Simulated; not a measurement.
# SiH (doublet): one geometry, many settings

What do other methods and options give for SiH (doublet) at this geometry, and how long do they take?

Method: the settings change from run to run; program: unnamed code, Gaussian basis.

14 further runs of the same task are left out: 6 that didn't finish, 8 set aside as unsound or not needed.

### Step 1. What is computed

The geometry is a PBE0/def2-TZVPD stationary point (not a proven minimum) of the parent state, kept for this charge and spin.

2 atoms, charge 0, spin multiplicity 2.

Atoms are counted from 1 here; the program's logs count them from 0.

Bond lengths: Si1–H2 1.559 Å.

### Step 2. MRCISD+Q(1,5)/aug-cc-pVDZ

File in.yaml:

```yaml
crystal:
  periodic: [false, false, false]
  atoms:
    - {symbol: Si, position_ang: [0.000000, 0.000000, 0.000000]}
    - {symbol: H, position_ang: [0.000000, 0.000000, 1.559400]}
basis:
  gaussian: {orbitals: aug-cc-pVDZ}
magnetization: {spin_polarized: false, initial_magnetization: 1}
correlation: {method: fic_mrcisd_q, electrons: outside_noble_gas, active_space: {window: {electrons: 1, orbitals: 5}}}
scf: {lower_state_search: light}
```

The run is started by

```sh
> dft run in.yaml --threads 1 --pin off --events-out ev --progress --plain --max-ram 2393MiB
```

The program printed:

```text
Functional definition: HF
  name "HF"
  cite "Fock, Z. Phys. 61, 126 (1930) doi:10.1007/BF01340294"
  parent pbe
  exchange = exact_x
  correlation = 0
363 factors; integrals over basis functions are off by at most 1.0e-3 eV
mean field evaluation 1: about -7875.3175 eV, gradient 6.0e0 eV
mean field evaluation 2: about -7875.3175 eV, gradient 6.0e0 eV
mean field evaluation 4: about -7875.6709 eV, gradient 4.8e-1 eV
mean field evaluation 8: about -7875.6732 eV, gradient 6.2e-5 eV
mean field evaluation 16: about -7875.6732 eV, gradient 2.8e-5 eV
mean field -7875.67322222 eV, -289.4256525934 hartree, gradient 1.2e-6 eV, S^2 0.750000; 2 other end points of the search recorded, 0 dependent functions left out
reference -7875.67322222 eV, -289.4256525934 hartree; 8, 7 occupied and 28, 29 virtual orbitals, 363 factors
state -7875.67322222 eV, -289.4256525934 hartree
contracted CI cycle   1: correlation 0.00000000 eV, 0.0000000000 hartree, residual 1.02e1 eV
contracted CI cycle   2: correlation -2.46886043 eV, -0.0907289474 hartree, residual 1.63e0 eV
contracted CI cycle   3: correlation -2.55308680 eV, -0.0938242095 hartree, residual 5.30e-1 eV
contracted CI cycle   4: correlation -2.56236071 eV, -0.0941650193 hartree, residual 1.94e-1 eV
contracted CI cycle   5: correlation -2.56334924 eV, -0.0942013472 hartree, residual 5.93e-2 eV
contracted CI cycle   6: correlation -2.56346342 eV, -0.0942055430 hartree, residual 2.40e-2 eV
contracted CI cycle   7: correlation -2.56348291 eV, -0.0942062593 hartree, residual 9.21e-3 eV
contracted CI cycle   8: correlation -2.56348537 eV, -0.0942063497 hartree, residual 2.29e-3 eV
contracted CI cycle   9: correlation -2.56348552 eV, -0.0942063554 hartree, residual 6.79e-4 eV
contracted CI cycle  10: correlation -2.56348554 eV, -0.0942063559 hartree, residual 2.06e-4 eV
state -7875.67322222 eV, -289.4256525934 hartree; corrected -7878.45265428 eV, -289.5277948377 hartree
WARN: 4 active orbitals are nearly empty or full. The corrections depend on them more than the energy does, and are more stable in an active space without them
Total energy: -7878.45265428 eV, -289.5277948377 hartree
```

Run time: 3.7 s. Hardware: 1 thread of AMD EPYC, shared host.

From the report: 2 determinants; active occupations 1.00, 0.00, 0.00, 0.00, 0.00. The report marks this result as in doubt.

### Step 3. MRCISD+Q(relaxed)(3,4)/STO-3G

File in.yaml:

```yaml
crystal:
  periodic: [false, false, false]
  atoms:
    - {symbol: Si, position_ang: [0.000000, 0.000000, 0.000000]}
    - {symbol: H, position_ang: [0.000000, 0.000000, 1.559400]}
basis:
  gaussian: {orbitals: STO-3G}
magnetization: {spin_polarized: false, initial_magnetization: 1}
correlation: {method: fic_mrcisd_q_relaxed, electrons: outside_noble_gas, active_space: {window: {electrons: 3, orbitals: 4}}}
accuracy: high
```

Launched as before.

The program printed:

```text
Functional definition: HF
  name "HF"
  cite "Fock, Z. Phys. 61, 126 (1930) doi:10.1007/BF01340294"
  parent pbe
  exchange = exact_x
  correlation = 0
144 factors; integrals over basis functions are off by at most 3.5e-9 eV
mean field evaluation 1: about -7783.8332 eV, gradient 4.1e0 eV
mean field evaluation 2: about -7783.8390 eV, gradient 4.0e0 eV
mean field evaluation 4: about -7783.9400 eV, gradient 8.1e-2 eV
mean field evaluation 8: about -7783.9399 eV, gradient 1.0e-5 eV
mean field evaluation 16: about -7783.9399 eV, gradient 1.6e-8 eV
mean field -7783.93985134 eV, -286.0545133929 hartree, gradient 3.1e-8 eV, S^2 0.750000; 2 other end points of the search recorded, 0 dependent functions left out
reference -7783.93985134 eV, -286.0545133929 hartree; 8, 7 occupied and 2, 3 virtual orbitals, 144 factors
state -7784.50167269 eV, -286.0751599468 hartree
contracted CI cycle   1: correlation 0.00000000 eV, 0.0000000000 hartree, residual 2.99e0 eV
contracted CI cycle   2: correlation -0.39513734 eV, -0.0145210292 hartree, residual 8.03e-1 eV
contracted CI cycle   3: correlation -0.42115388 eV, -0.0154771196 hartree, residual 2.17e-1 eV
contracted CI cycle   4: correlation -0.42327821 eV, -0.0155551873 hartree, residual 8.32e-2 eV
contracted CI cycle   5: correlation -0.42351464 eV, -0.0155638760 hartree, residual 2.43e-2 eV
contracted CI cycle   6: correlation -0.42353680 eV, -0.0155646903 hartree, residual 7.82e-3 eV
contracted CI cycle   7: correlation -0.42353973 eV, -0.0155647978 hartree, residual 1.85e-3 eV
contracted CI cycle   8: correlation -0.42353985 eV, -0.0155648023 hartree, residual 3.79e-4 eV
contracted CI cycle   9: correlation -0.42353985 eV, -0.0155648025 hartree, residual 9.36e-5 eV
contracted CI cycle  10: correlation -0.42353985 eV, -0.0155648025 hartree, residual 1.09e-5 eV
contracted CI cycle  11: correlation -0.42353985 eV, -0.0155648025 hartree, residual 5.09e-6 eV
contracted CI cycle  12: correlation -0.42353985 eV, -0.0155648025 hartree, residual 7.87e-7 eV
state -7784.50167269 eV, -286.0751599468 hartree; corrected -7784.93455336 eV, -286.0910680180 hartree
Total energy: -7784.93455336 eV, -286.0910680180 hartree
```

Wall time 1.6 s (1 thread of AMD EPYC, shared host).

From the report: 6 determinants; active occupations 1.96, 1.00, 0.04, 0.00.

### Step 4. BCCD(T) on UHF/pcseg-2

File in.yaml:

```yaml
crystal:
  periodic: [false, false, false]
  atoms:
    - {symbol: Si, position_ang: [0.000000, 0.000000, 0.000000]}
    - {symbol: H, position_ang: [0.000000, 0.000000, 1.559400]}
basis:
  gaussian: {orbitals: pcseg-2}
magnetization: {spin_polarized: true, initial_magnetization: 1}
correlation: {method: bccd_t, electrons: outside_noble_gas}
```

Launched as before.

The program printed:

```text
Functional definition: HF
  name "HF"
  cite "Fock, Z. Phys. 61, 126 (1930) doi:10.1007/BF01340294"
  parent pbe
  exchange = exact_x
  correlation = 0
292 factors; integrals over basis functions are off by at most 1.2e-3 eV
mean field evaluation 1: about -7875.4028 eV, gradient 5.3e0 eV
mean field evaluation 2: about -7875.4024 eV, gradient 5.3e0 eV
mean field evaluation 4: about -7875.7915 eV, gradient 5.3e-1 eV
mean field evaluation 8: about -7875.7962 eV, gradient 1.9e-3 eV
mean field evaluation 16: about -7875.1374 eV, gradient 6.0e0 eV
mean field evaluation 32: about -7875.0344 eV, gradient 4.4e0 eV
mean field evaluation 64: about -7873.5218 eV, gradient 5.6e-2 eV
mean field evaluation 96: about -7872.2654 eV, gradient 1.6e0 eV
mean field evaluation 128: about -7873.5219 eV, gradient 1.3e-3 eV
mean field -7875.79624035 eV, -289.4301734264 hartree, gradient 8.9e-6 eV, S^2 0.763851; 7 other end points of the search recorded, 0 dependent functions left out
determinant -7875.79624035 eV, -289.4301734264 hartree, with singles and doubles -7878.51946502 eV, -289.5302500871 hartree
determinant -7873.52188860 eV, -289.3465925412 hartree, with singles and doubles -7876.12065156 eV, -289.4420953187 hartree
determinant -7873.49775686 eV, -289.3457057161 hartree, with singles and doubles -7875.95446162 eV, -289.4359879507 hartree
determinant -7872.32144666 eV, -289.3024771137 hartree, with singles and doubles -7875.02926098 eV, -289.4019874543 hartree
5 core orbitals not correlated: weight in the atoms' cores, before any rotation towards them, 1.000 or more for the frozen orbitals, at most 0.000 for the correlated occupied ones
reference -7875.79624035 eV, -289.4301734264 hartree; 3, 2 occupied and 40, 41 virtual orbitals, 292 factors
second order -2.05783371 eV of doubles, -0.00000000 eV of singles
cycle   1  -2.65417868 eV  change   -1.5e-1 eV  update   1.6e-2
cycle   2  -2.65650853 eV  change   -2.3e-3 eV  update   3.5e-3
cycle   3  -2.65685345 eV  change   -3.4e-4 eV  update   1.2e-3
cycle   4  -2.65710789 eV  change   -2.5e-4 eV  update   4.9e-4
cycle   5  -2.65703454 eV  change    7.3e-5 eV  update   2.0e-4
cycle   6  -2.65701190 eV  change    2.3e-5 eV  update   7.5e-5
cycle   7  -2.65702947 eV  change   -1.8e-5 eV  update   2.3e-5
cycle   8  -2.65702995 eV  change   -4.8e-7 eV  update   6.4e-6
cycle   9  -2.65702815 eV  change    1.8e-6 eV  update   1.9e-6
perturbative correction -0.06839903 eV, -0.0025136181 hartree
Total energy: -7878.52166754 eV, -289.5303310282 hartree
```

Wall time 8.6 s (1 thread of AMD EPYC, shared host).

From the report: ⟨S²⟩ of the determinant 0.764 (pure doublet: 0.75); correlation -2.7254 eV; largest double amplitude 0.07.

### Step 5. CCSDT(Q) on UHF/def2-SVPD

File in.yaml:

```yaml
crystal:
  periodic: [false, false, false]
  atoms:
    - {symbol: Si, position_ang: [0.000000, 0.000000, 0.000000]}
    - {symbol: H, position_ang: [0.000000, 0.000000, 1.559400]}
basis:
  gaussian: {orbitals: def2-SVPD}
magnetization: {spin_polarized: true, initial_magnetization: 1}
correlation: {method: ccsdt_q, electrons: outside_noble_gas}
```

Launched as before.

The program printed:

```text
Functional definition: HF
  name "HF"
  cite "Fock, Z. Phys. 61, 126 (1930) doi:10.1007/BF01340294"
  parent pbe
  exchange = exact_x
  correlation = 0
459 factors; integrals over basis functions are off by at most 9.0e-8 eV
mean field evaluation 1: about -7872.8430 eV, gradient 5.1e0 eV
mean field evaluation 2: about -7872.8430 eV, gradient 5.1e0 eV
mean field evaluation 4: about -7873.2083 eV, gradient 5.0e-1 eV
mean field evaluation 8: about -7873.2136 eV, gradient 1.2e-3 eV
mean field evaluation 16: about -7873.2135 eV, gradient 5.3e-2 eV
mean field evaluation 32: about -7873.2136 eV, gradient 2.3e-6 eV
mean field evaluation 64: about -7873.2136 eV, gradient 1.3e-3 eV
mean field evaluation 96: about -7870.9442 eV, gradient 3.6e-2 eV
mean field evaluation 128: about -7870.9642 eV, gradient 8.7e-2 eV
mean field -7873.21360589 eV, -289.3352633606 hartree, gradient 6.6e-7 eV, S^2 0.770402; 7 other end points of the search recorded, 0 dependent functions left out
determinant -7873.21360589 eV, -289.3352633606 hartree, with singles and doubles -7875.74370448 eV, -289.4282427687 hartree
determinant -7870.96442741 eV, -289.2526075760 hartree, with singles and doubles -7873.40472785 eV, -289.3422869630 hartree
determinant -7870.94421179 eV, -289.2518646656 hartree, with singles and doubles -7873.27494782 eV, -289.3375176348 hartree
5 core orbitals not correlated: weight in the atoms' cores, before any rotation towards them, 1.000 or more for the frozen orbitals, at most 0.000 for the correlated occupied ones
reference -7873.21360589 eV, -289.3352633606 hartree; 3, 2 occupied and 24, 25 virtual orbitals, 459 factors
second order -1.84099466 eV of doubles, -0.00000000 eV of singles
cycle   1  -2.28497956 eV  change   -4.4e-1 eV  update   6.7e-2
cycle   2  -2.57627312 eV  change   -2.9e-1 eV  update   3.3e-2
cycle   3  -2.59322756 eV  change   -1.7e-2 eV  update   9.2e-3
cycle   4  -2.59747173 eV  change   -4.2e-3 eV  update   3.1e-3
cycle   5  -2.59669942 eV  change    7.7e-4 eV  update   1.2e-3
cycle   6  -2.59626393 eV  change    4.4e-4 eV  update   4.9e-4
cycle   7  -2.59666333 eV  change   -4.0e-4 eV  update   2.0e-4
cycle   8  -2.59670866 eV  change   -4.5e-5 eV  update   7.5e-5
cycle   9  -2.59663340 eV  change    7.5e-5 eV  update   3.1e-5
cycle  10  -2.59665144 eV  change   -1.8e-5 eV  update   1.3e-5
cycle  11  -2.59665423 eV  change   -2.8e-6 eV  update   5.5e-6
cycle  12  -2.59665652 eV  change   -2.3e-6 eV  update   2.5e-6
cycle  13  -2.59665416 eV  change    2.4e-6 eV  update   1.2e-6
cycle  14  -2.59665452 eV  change   -3.6e-7 eV  update   4.3e-7
perturbative correction -0.00154380 eV, -0.0000567337 hartree
Total energy: -7875.81180421 eV, -289.4307453879 hartree
```

It took 10 s on 1 thread of AMD EPYC, shared host.

From the report: ⟨S²⟩ of the determinant 0.770 (pure doublet: 0.75); correlation -2.5982 eV; T1 0.019; largest double amplitude 0.09.

### Step 6. CASSCF(3,5)/aug-cc-pVDZ

File in.yaml:

```yaml
crystal:
  periodic: [false, false, false]
  atoms:
    - {symbol: Si, position_ang: [0.000000, 0.000000, 0.000000]}
    - {symbol: H, position_ang: [0.000000, 0.000000, 1.559400]}
basis:
  gaussian: {orbitals: aug-cc-pVDZ}
magnetization: {spin_polarized: false, initial_magnetization: 1}
correlation: {active_space: {window: {electrons: 3, orbitals: 5}, states: [{multiplicity: 2, weights: [0.5, 1, 0.5]}], root: 2}}
accuracy: high
scf: {lower_state_search: full}
```

The command is unchanged.

The program printed:

```text
Functional definition: HF
  name "HF"
  cite "Fock, Z. Phys. 61, 126 (1930) doi:10.1007/BF01340294"
  parent pbe
  exchange = exact_x
  correlation = 0
609 factors; integrals over basis functions are off by at most 3.8e-9 eV
mean field evaluation 1: about -7875.3164 eV, gradient 6.0e0 eV
mean field evaluation 2: about -7875.3173 eV, gradient 6.0e0 eV
mean field evaluation 4: about -7875.6710 eV, gradient 4.9e-1 eV
mean field evaluation 8: about -7875.6732 eV, gradient 8.1e-5 eV
mean field evaluation 16: about -7875.6732 eV, gradient 2.5e-2 eV
mean field evaluation 32: about -7875.6721 eV, gradient 9.4e-2 eV
mean field evaluation 64: about -7875.6732 eV, gradient 7.2e-9 eV
mean field -7875.67322663 eV, -289.4256527556 hartree, gradient 7.7e-9 eV, S^2 0.750000; 5 other end points of the search recorded, 0 dependent functions left out
reference -7875.67322663 eV, -289.4256527556 hartree; 8, 7 occupied and 28, 29 virtual orbitals, 609 factors
state -7876.25290243 eV, -289.4469554485 hartree
state -7876.25290243 eV, -289.4469554485 hartree
state -7872.75433220 eV, -289.3183853640 hartree
an earlier search ended where averaged states of different weights were degenerate, so these states were given the mean of their weights and the orbitals were optimised with it
Total energy: -7872.75433220 eV, -289.3183853640 hartree
```

Wall time 6.5 s (1 thread of AMD EPYC, shared host).

From the report: 50 determinants; active occupations (of the averaged states) 1.71, 0.62, 0.62, 0.02, 0.02.

### Step 7. CCSDT/def2-TZVP

File in.yaml:

```yaml
crystal:
  periodic: [false, false, false]
  atoms:
    - {symbol: Si, position_ang: [0.000000, 0.000000, 0.000000]}
    - {symbol: H, position_ang: [0.000000, 0.000000, 1.559400]}
basis:
  gaussian: {orbitals: def2-TZVP}
magnetization: {spin_polarized: true, initial_magnetization: 1}
hamiltonian: {xc: {name: PBE}}
correlation: {method: ccsdt, electrons: outside_noble_gas}
output: {forces: true}
```

The command is unchanged.

The program printed:

```text
Functional definition: PBE
  name "PBE"
  cite "Perdew, Burke & Ernzerhof, Phys. Rev. Lett. 77, 3865 (1996) doi:10.1103/PhysRevLett.77.3865"
  parent pbe
  parameter kappa = 0.804
  parameter beta = 0.06672455060314922
  exchange = pbe_x(kappa = kappa, mu = beta*pi^2/3)
  correlation = pbe_c(beta = beta)
472 factors; integrals over basis functions are off by at most 2.5e-7 eV
mean field evaluation 1: about -7886.3444 eV, gradient 7.6e0 eV
mean field evaluation 2: about -7886.3326 eV, gradient 7.6e0 eV
mean field evaluation 4: about -7886.8487 eV, gradient 1.3e0 eV
mean field evaluation 8: about -7886.8642 eV, gradient 1.7e-2 eV
mean field evaluation 16: about -7886.8642 eV, gradient 4.1e-6 eV
mean field evaluation 32: about -7886.7467 eV, gradient 3.1e0 eV
mean field -7886.86419122 eV, -289.8369131187 hartree, gradient 1.1e-6 eV, S^2 0.755356; 4 other end points of the search recorded, 0 dependent functions left out
5 core orbitals not correlated: weight in the atoms' cores, before any rotation towards them, 1.000 or more for the frozen orbitals, at most 0.000 for the correlated occupied ones
reference -7875.57287215 eV, -289.4219647963 hartree; 3, 2 occupied and 35, 36 virtual orbitals, 472 factors
second order -2.20975845 eV of doubles, -0.12306190 eV of singles
cycle   1  -2.73055400 eV  change   -4.0e-1 eV  update   6.2e-2
cycle   2  -3.01607155 eV  change   -2.9e-1 eV  update   2.9e-2
cycle   3  -3.02252515 eV  change   -6.5e-3 eV  update   8.7e-3
cycle   4  -3.02860570 eV  change   -6.1e-3 eV  update   4.4e-3
cycle   5  -3.02878971 eV  change   -1.8e-4 eV  update   1.3e-3
cycle   6  -3.02789190 eV  change    9.0e-4 eV  update   5.8e-4
cycle   7  -3.02823314 eV  change   -3.4e-4 eV  update   2.3e-4
cycle   8  -3.02827550 eV  change   -4.2e-5 eV  update   7.5e-5
cycle   9  -3.02823662 eV  change    3.9e-5 eV  update   2.9e-5
cycle  10  -3.02824303 eV  change   -6.4e-6 eV  update   1.1e-5
cycle  11  -3.02824457 eV  change   -1.5e-6 eV  update   4.8e-6
cycle  12  -3.02824333 eV  change    1.2e-6 eV  update   2.0e-6
cycle  13  -3.02824229 eV  change    1.0e-6 eV  update   8.6e-7
cycle  14  -3.02824255 eV  change   -2.6e-7 eV  update   3.7e-7
the calculation of the forces begins
Total energy: -7878.60111470 eV, -289.5332506576 hartree
Atom 0 at     0.000000     0.000000     0.000000 Å, force    -0.000000    -0.000000     0.475186 eV/Å
Atom 1 at     0.000000     0.000000     1.559400 Å, force    -0.000000    -0.000000    -0.475186 eV/Å
Dipole moment:    -0.000000     0.000000     0.016026 e Å
```

Wall time 47 s (1 thread of AMD EPYC, shared host); peak memory 0.31 GiB.

From the report: ⟨S²⟩ of the determinant 0.755 (pure doublet: 0.75); correlation -3.0282 eV; T1 0.015; largest double amplitude 0.08. The orbitals are Kohn-Sham ones, so correlation energy and T1 don't compare with those on Hartree-Fock orbitals.

### Step 8. All runs side by side

Where basis and cores are those of an earlier FCI/aug-cc-pVDZ run (-7878.4027 eV), and the state is the same kind, the miss against it is given. † marks a result that the program doubts.

| level | correlated | functions | energy (eV) | from FCI (meV) | time |
| --- | --- | --- | --- | --- | --- |
| MRCISD+Q(1,5)/aug-cc-pVDZ † | outside noble gas | 36 | -7878.4527 | -49.9 | 3.7 s |
| MRCISD+Q(relaxed)(3,4)/STO-3G | outside noble gas | 10 | -7784.9346 |  | 1.6 s |
| BCCD(T) on UHF/pcseg-2 | outside noble gas | 48 | -7878.5217 |  | 8.6 s |
| CCSDT(Q) on UHF/def2-SVPD | outside noble gas | 32 | -7875.8118 |  | 10 s |
| CASSCF(3,5)/aug-cc-pVDZ (excited root 2 of an average) |  | 36 | -7872.7543 |  | 6.5 s |
| CCSDT/def2-TZVP (on PBE orbitals) | outside noble gas | 43 | -7878.6011 |  | 47 s |

### Step 9. Summary of results

| quantity | value |
| --- | --- |
| runs | 6 |
| quickest | MRCISD+Q(relaxed)(3,4)/STO-3G, 1.6 s |
| slowest | CCSDT/def2-TZVP (on PBE orbitals), 47 s |

**Reading.** Total energies in different bases, with other cores or another treatment of relativity can't be set against each other. CCSDT/def2-TZVP (on PBE orbitals) took 29 times as long as MRCISD+Q(relaxed)(3,4)/STO-3G; the jobs differ in more than the method.
